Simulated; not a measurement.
# BH3+ (doublet): correlated methods under varied settings

What do other methods and options give for BH3+ (doublet) at this geometry, and how long do they take?

Method: the settings change from run to run; program: unnamed code, Gaussian basis.

16 further runs of the same task are left out: 4 for a known fault of the program, 4 that didn't finish, 8 set aside as unsound or not needed.

## (1) The geometry

The geometry is a PBE0/def2-TZVP stationary point (not a proven minimum) of the parent state, kept for this charge and spin.

4 atoms, charge 1, spin multiplicity 2.

Atoms are counted from 1 here; the program's logs count them from 0.

Bond lengths: B1–H2 1.193 Å, B1–H3 1.193 Å, B1–H4 1.193 Å. Angles: H2–B1–H3 120.0°, H2–B1–H4 120.0°, H3–B1–H4 120.0°.

## (2) NEVPT4(SD)(1,5)/def2-mTZVP

Input file in.yaml:

```yaml
crystal:
  periodic: [false, false, false]
  atoms:
    - {symbol: B, position_ang: [0.000000, 0.000000, 0.000000]}
    - {symbol: H, position_ang: [1.193377, 0.014556, -0.000258]}
    - {symbol: H, position_ang: [-0.609294, 1.026213, -0.002837]}
    - {symbol: H, position_ang: [-0.584082, -1.040768, 0.003095]}
basis:
  gaussian: {orbitals: def2-mTZVP}
total_charge: 1
magnetization: {spin_polarized: false, initial_magnetization: 1}
correlation: {method: fic_nevpt4_sd, electrons: valence, active_space: {window: {electrons: 1, orbitals: 5}}}
```

The run is started by

```bash
dft run in.yaml --threads 1 --pin off --events-out ev --progress --plain --max-ram 2393MiB
```

The program printed:

```text
Functional definition: HF
  name "HF"
  cite "Fock, Z. Phys. 61, 126 (1930) doi:10.1007/BF01340294"
  parent pbe
  exchange = exact_x
  correlation = 0
284 factors; integrals over basis functions are off by at most 1.1e-3 eV
mean field evaluation 1: about -705.0632 eV, gradient 9.8e0 eV
mean field evaluation 2: about -705.0590 eV, gradient 9.8e0 eV
mean field evaluation 4: about -705.5162 eV, gradient 2.8e-1 eV
mean field evaluation 8: about -705.5165 eV, gradient 3.5e-4 eV
mean field evaluation 16: about -705.6452 eV, gradient 3.9e-2 eV
mean field evaluation 32: about -705.6453 eV, gradient 3.1e-2 eV
mean field evaluation 64: about -705.6453 eV, gradient 1.0e-6 eV
mean field -705.64528537 eV, -25.9319859337 hartree, gradient 1.0e-6 eV, S^2 0.750000; 7 other end points of the search recorded, 0 dependent functions left out
reference -705.64528537 eV, -25.9319859337 hartree; 4, 3 occupied and 24, 25 virtual orbitals, 284 factors
state -705.64528537 eV, -25.9319859337 hartree
state -705.64528537 eV, -25.9319859337 hartree; corrected -707.83819189 eV, -26.0125737621 hartree
state -705.64528189 eV, -25.9319858060 hartree
state -705.64528189 eV, -25.9319858060 hartree; corrected -707.83818894 eV, -26.0125736534 hartree
state -705.64528537 eV, -25.9319859337 hartree; corrected -707.83819189 eV, -26.0125737621 hartree
WARN: 4 active orbitals are nearly empty or full. The corrections depend on them more than the energy does, and are more stable in an active space without them
Total energy: -707.83819189 eV, -26.0125737621 hartree
```

Run time: 0.99 s. Hardware: 1 thread of Arm Neoverse V2, shared host.

From the report: 3 determinants; active occupations 1.00, 0.00, 0.00, 0.00, 0.00. The report marks this result as in doubt.

## (3) HF/def2-TZVP

in.yaml: that of step 2 with these lines changed.

```diff
@@ -8,5 +8,7 @@
 basis:
-  gaussian: {orbitals: def2-mTZVP}
+  gaussian: {orbitals: def2-TZVP}
 total_charge: 1
 magnetization: {spin_polarized: false, initial_magnetization: 1}
-correlation: {method: fic_nevpt4_sd, electrons: valence, active_space: {window: {electrons: 1, orbitals: 5}}}
+hamiltonian: {xc: hf}
+scf: {lower_state_search: off}
+output: {orbitals: {seedname: orbitals}}
```

Same command.

The program printed:

```text
Functional definition: HF
  name "HF"
  cite "Fock, Z. Phys. 61, 126 (1930) doi:10.1007/BF01340294"
  parent pbe
  exchange = exact_x
  correlation = 0
these checks for a lower state are left out or cut short: stability, starts, cluster_reference, orbital_swaps, neighbouring_geometries, increment
357 factors; their error is unknown
mean field evaluation 1: about -705.2428 eV, gradient 1.0e1 eV
mean field evaluation 2: about -705.6945 eV, gradient 2.0e0 eV
mean field evaluation 4: about -705.7133 eV, gradient 2.9e-1 eV
mean field evaluation 8: about -705.7145 eV, gradient 2.5e-5 eV
mean field -705.71454357 eV, -25.9345311258 hartree, gradient 7.4e-7 eV, S^2 0.750000; 0 other end points of the search recorded, 0 dependent functions left out
reference -705.71454357 eV, -25.9345311258 hartree; 4, 3 occupied and 45, 46 virtual orbitals, 357 factors
Total energy: -705.71454357 eV, -25.9345311258 hartree
Checks for a lower state left out: stability, starts, cluster_reference, orbital_swaps, neighbouring_geometries, increment
```

Run time: 0.09 s. Hardware: 1 thread of Arm Neoverse V2, shared host.

## (4) CASCI(3,4)/6-31G

in.yaml: that of step 3 with these lines changed.

```diff
@@ -8,7 +8,6 @@
 basis:
-  gaussian: {orbitals: def2-TZVP}
+  gaussian: {orbitals: 6-31G, point_charges: [{charge: -1.00, position_ang: [5.112, -0.456, -0.914]}]}
 total_charge: 1
 magnetization: {spin_polarized: false, initial_magnetization: 1}
-hamiltonian: {xc: hf}
+correlation: {active_space: {window: {electrons: 3, orbitals: 4}, fixed_orbitals: true, states: [{multiplicity: 2, weights: [0.5, 0.5, 1, 1]}], root: 0}}
 scf: {lower_state_search: off}
-output: {orbitals: {seedname: orbitals}}
```

Same command.

The program printed:

```text
Functional definition: HF
  name "HF"
  cite "Fock, Z. Phys. 61, 126 (1930) doi:10.1007/BF01340294"
  parent pbe
  exchange = exact_x
  correlation = 0
these checks for a lower state are left out or cut short: stability, starts, cluster_reference, orbital_swaps, neighbouring_geometries, increment
336 factors; integrals over basis functions are off by at most 1.2e-7 eV
mean field evaluation 1: about -707.6558 eV, gradient 8.7e0 eV
mean field evaluation 2: about -707.6504 eV, gradient 8.7e0 eV
mean field evaluation 4: about -708.1266 eV, gradient 1.1e0 eV
mean field evaluation 8: about -708.1534 eV, gradient 6.1e-3 eV
mean field -708.15337515 eV, -26.0241565331 hartree, gradient 7.3e-6 eV, S^2 0.750000; 0 other end points of the search recorded, 0 dependent functions left out
reference -708.15337515 eV, -26.0241565331 hartree; 4, 3 occupied and 11, 12 virtual orbitals, 336 factors
state -708.17639043 eV, -26.0250023292 hartree
state -707.02852107 eV, -25.9828189083 hartree
state -701.51520299 eV, -25.7802082057 hartree
state -700.89793414 eV, -25.7575239939 hartree
Total energy: -708.17639043 eV, -26.0250023292 hartree
Checks for a lower state left out: stability, starts, cluster_reference, orbital_swaps, neighbouring_geometries, increment
```

Run time: 0.06 s. Hardware: 1 thread of Arm Neoverse V2, shared host.

From the report: 24 determinants; active occupations (of the averaged states) 1.17, 1.16, 0.67, 0.00.

## (5) CCSD(T)/STO-3G

Input file in.yaml:

```yaml
crystal:
  periodic: [false, false, false]
  atoms:
    - {symbol: B, position_ang: [0.000000, 0.000000, 0.000000]}
    - {symbol: H, position_ang: [1.193377, 0.014556, -0.000258]}
    - {symbol: H, position_ang: [-0.609294, 1.026213, -0.002837]}
    - {symbol: H, position_ang: [-0.584082, -1.040768, 0.003095]}
basis:
  gaussian: {orbitals: STO-3G, point_charges: [{charge: 0.50, position_ang: [5.076, 0.628, 0.441]}]}
total_charge: 1
magnetization: {spin_polarized: true, initial_magnetization: 1}
hamiltonian: {xc: {name: PBE}}
correlation: {method: ccsd_t, electrons: outside_noble_gas}
scf: {lower_state_search: off}
```

Same command.

The program printed:

```text
Functional definition: PBE
  name "PBE"
  cite "Perdew, Burke & Ernzerhof, Phys. Rev. Lett. 77, 3865 (1996) doi:10.1103/PhysRevLett.77.3865"
  parent pbe
  parameter kappa = 0.804
  parameter beta = 0.06672455060314922
  exchange = pbe_x(kappa = kappa, mu = beta*pi^2/3)
  correlation = pbe_c(beta = beta)
these checks for a lower state are left out or cut short: stability, starts, cluster_reference, orbital_swaps, neighbouring_geometries, increment
100 factors; integrals over basis functions are off by at most 9.0e-6 eV
mean field evaluation 1: about -699.4720 eV, gradient 3.7e0 eV
mean field evaluation 2: about -699.4362 eV, gradient 3.7e0 eV
mean field evaluation 4: about -699.0900 eV, gradient 5.6e0 eV
mean field evaluation 8: about -699.6034 eV, gradient 1.0e-1 eV
mean field -699.60497013 eV, -25.7100084429 hartree, gradient 2.3e-6 eV, S^2 0.752064; 0 other end points of the search recorded, 0 dependent functions left out
1 core orbitals not correlated: weight in the atoms' cores, before any rotation towards them, 1.000 or more for the frozen orbitals, at most 0.000 for the correlated occupied ones
reference -695.73309255 eV, -25.5677195664 hartree; 3, 2 occupied and 4, 5 virtual orbitals, 100 factors
second order -0.86268171 eV of doubles, -0.06761003 eV of singles
cycle   1  -1.23575463 eV  change   -3.0e-1 eV  update   4.9e-2
cycle   2  -1.40623055 eV  change   -1.7e-1 eV  update   2.1e-2
cycle   3  -1.40893822 eV  change   -2.7e-3 eV  update   6.3e-3
cycle   4  -1.41024955 eV  change   -1.3e-3 eV  update   4.4e-3
cycle   5  -1.40687227 eV  change    3.4e-3 eV  update   4.1e-3
cycle   6  -1.40798568 eV  change   -1.1e-3 eV  update   4.0e-3
cycle   7  -1.41838403 eV  change   -1.0e-2 eV  update   3.9e-3
cycle   8  -1.42634086 eV  change   -8.0e-3 eV  update   2.4e-3
cycle   9  -1.42168764 eV  change    4.7e-3 eV  update   1.6e-3
cycle  10  -1.43071371 eV  change   -9.0e-3 eV  update   1.0e-3
cycle  11  -1.42555870 eV  change    5.2e-3 eV  update   9.4e-4
cycle  12  -1.42727908 eV  change   -1.7e-3 eV  update   3.2e-4
cycle  13  -1.42695200 eV  change    3.3e-4 eV  update   5.9e-5
cycle  14  -1.42703712 eV  change   -8.5e-5 eV  update   1.8e-5
cycle  15  -1.42701583 eV  change    2.1e-5 eV  update   5.1e-6
cycle  16  -1.42701508 eV  change    7.5e-7 eV  update   6.7e-7
perturbative correction -0.01163499 eV, -0.0004275778 hartree
Total energy: -697.17174261 eV, -25.6205889811 hartree
Checks for a lower state left out: stability, starts, cluster_reference, orbital_swaps, neighbouring_geometries, increment
```

It took 0.24 s on 1 thread of Arm Neoverse V2, shared host.

From the report: ⟨S²⟩ of the determinant 0.752 (pure doublet: 0.75); correlation -1.4387 eV; T1 0.123; largest double amplitude 0.07. The orbitals are Kohn-Sham ones, so correlation energy and T1 don't compare with those on Hartree-Fock orbitals.

## (6) BCCD on ROHF/aug-cc-pVDZ

Input file in.yaml:

```yaml
crystal:
  periodic: [false, false, false]
  atoms:
    - {symbol: B, position_ang: [0.000000, 0.000000, 0.000000]}
    - {symbol: H, position_ang: [1.193377, 0.014556, -0.000258]}
    - {symbol: H, position_ang: [-0.609294, 1.026213, -0.002837]}
    - {symbol: H, position_ang: [-0.584082, -1.040768, 0.003095]}
basis:
  gaussian: {orbitals: aug-cc-pVDZ, point_charges: [{charge: -1.00, position_ang: [5.206, -0.948, -0.867]}]}
total_charge: 1
magnetization: {spin_polarized: false, initial_magnetization: 1}
correlation: {method: bccd, electrons: outside_noble_gas}
output: {forces: true}
```

Same command.

The program printed:

```text
Functional definition: HF
  name "HF"
  cite "Fock, Z. Phys. 61, 126 (1930) doi:10.1007/BF01340294"
  parent pbe
  exchange = exact_x
  correlation = 0
479 factors; integrals over basis functions are off by at most 9.3e-4 eV
mean field evaluation 1: about -707.9201 eV, gradient 1.0e1 eV
mean field evaluation 2: about -707.9180 eV, gradient 1.0e1 eV
mean field evaluation 4: about -708.5233 eV, gradient 1.5e0 eV
mean field evaluation 8: about -708.5643 eV, gradient 1.8e-3 eV
mean field evaluation 16: about -708.5662 eV, gradient 1.8e-1 eV
mean field evaluation 32: about -708.2899 eV, gradient 3.6e-3 eV
mean field evaluation 64: about -708.0912 eV, gradient 2.0e-2 eV
mean field evaluation 96: about -708.0913 eV, gradient 6.2e-4 eV
mean field -708.56428764 eV, -26.0392572885 hartree, gradient 2.2e-6 eV, S^2 0.750000; 7 other end points of the search recorded, 0 dependent functions left out
mean field evaluation 128: about -708.6676 eV, gradient 9.2e-2 eV
determinant -708.56428764 eV, -26.0392572885 hartree, with singles and doubles -711.14559268 eV, -26.1341184991 hartree
determinant -708.28994641 eV, -26.0291754343 hartree, with singles and doubles -710.98561517 eV, -26.1282394341 hartree
determinant -708.28283308 eV, -26.0289140245 hartree, with singles and doubles -711.05318661 eV, -26.1307226387 hartree
determinant -708.27022294 eV, -26.0284506104 hartree, with singles and doubles -710.98403812 eV, -26.1281814787 hartree
determinant -708.26761619 eV, -26.0283548138 hartree, with singles and doubles -711.03293918 eV, -26.1299785596 hartree
determinant -708.09125367 eV, -26.0218736108 hartree, with singles and doubles -710.87700251 eV, -26.1242479925 hartree
determinant -708.56428764 eV, -26.0392572885 hartree, with singles and doubles -711.12352261 eV, -26.1333074391 hartree
determinant -708.28994641 eV, -26.0291754343 hartree, with singles and doubles -711.10970049 eV, -26.1327994855 hartree
determinant -708.28283308 eV, -26.0289140245 hartree, with singles and doubles -711.11836860 eV, -26.1331180327 hartree
determinant -708.27022294 eV, -26.0284506104 hartree, with singles and doubles -711.11052282 eV, -26.1328297058 hartree
determinant -708.26761619 eV, -26.0283548138 hartree, with singles and doubles -711.11690666 eV, -26.1330643075 hartree
determinant -708.09125367 eV, -26.0218736108 hartree, with singles and doubles -710.83800111 eV, -26.1228147177 hartree
1 core orbitals not correlated: weight in the atoms' cores, before any rotation towards them, 1.000 or more for the frozen orbitals, at most 0.000 for the correlated occupied ones
reference -708.56428764 eV, -26.0392572885 hartree; 3, 2 occupied and 46, 47 virtual orbitals, 479 factors
second order -1.88154370 eV of doubles, -0.05718032 eV of singles
cycle   1  -2.56564641 eV  change   -6.4e-3 eV  update   8.1e-3
cycle   2  -2.56112130 eV  change    4.5e-3 eV  update   2.5e-3
cycle   3  -2.55967034 eV  change    1.5e-3 eV  update   1.3e-3
cycle   4  -2.55986870 eV  change   -2.0e-4 eV  update   5.4e-4
cycle   5  -2.56010449 eV  change   -2.4e-4 eV  update   2.1e-4
cycle   6  -2.56018080 eV  change   -7.6e-5 eV  update   8.3e-5
cycle   7  -2.56021338 eV  change   -3.3e-5 eV  update   4.5e-5
cycle   8  -2.56021663 eV  change   -3.2e-6 eV  update   3.8e-5
cycle   9  -2.56021427 eV  change    2.4e-6 eV  update   3.6e-5
cycle  10  -2.56021501 eV  change   -7.3e-7 eV  update   3.3e-5
cycle  11  -2.56021850 eV  change   -3.5e-6 eV  update   2.2e-5
cycle  12  -2.56021694 eV  change    1.6e-6 eV  update   7.7e-6
cycle  13  -2.56021604 eV  change    9.0e-7 eV  update   2.5e-6
cycle  14  -2.56021649 eV  change   -4.5e-7 eV  update   8.5e-7
cycle  15  -2.56021645 eV  change    3.6e-8 eV  update   3.5e-7
the calculation of the forces begins
Total energy: -711.12450409 eV, -26.1333435077 hartree
Atom 0 at     0.000000     0.000000     0.000000 Å, force    -5.817861     0.058815    -0.069234 eV/Å
Atom 1 at     1.193377     0.014556    -0.000258 Å, force     4.191699    -0.095114    -0.049296 eV/Å
Atom 2 at    -0.609294     1.026213    -0.002837 Å, force     1.076285     1.299233     0.000091 eV/Å
Atom 3 at    -0.584082    -1.040768     0.003095 Å, force     1.128166    -1.385046     0.009841 eV/Å
Dipole moment:     0.312599    -0.012811    -0.008031 e Å
```

It took 6 s on 1 thread of Arm Neoverse V2, shared host.

From the report: correlation -2.5602 eV; largest double amplitude 0.05.

## (7) The runs in one table

 † marks a result that the program doubts.

| level | correlated | functions | energy (eV) | time |
| --- | --- | --- | --- | --- |
| NEVPT4(SD)(1,5)/def2-mTZVP † | valence | 28 | -707.8382 | 0.99 s |
| HF/def2-TZVP |  | 49 | -705.7145 | 0.09 s |
| CASCI(3,4)/6-31G (lowest root of an average, beside a point charge) |  | 15 | -708.1764 | 0.06 s |
| CCSD(T)/STO-3G (beside a point charge, on PBE orbitals) | outside noble gas | 8 | -697.1717 | 0.24 s |
| BCCD on ROHF/aug-cc-pVDZ (beside a point charge) | outside noble gas | 50 | -711.1245 | 6 s |

## (8) Results

| quantity | value |
| --- | --- |
| runs | 5 |
| quickest | CASCI(3,4)/6-31G (lowest root of an average, beside a point charge), 0.06 s |
| slowest | BCCD on ROHF/aug-cc-pVDZ (beside a point charge), 6 s |

Total energies in different bases, with other cores or another treatment of relativity can't be set against each other. BCCD on ROHF/aug-cc-pVDZ (beside a point charge) took 101 times as long as CASCI(3,4)/6-31G (lowest root of an average, beside a point charge); the jobs differ in more than the method.
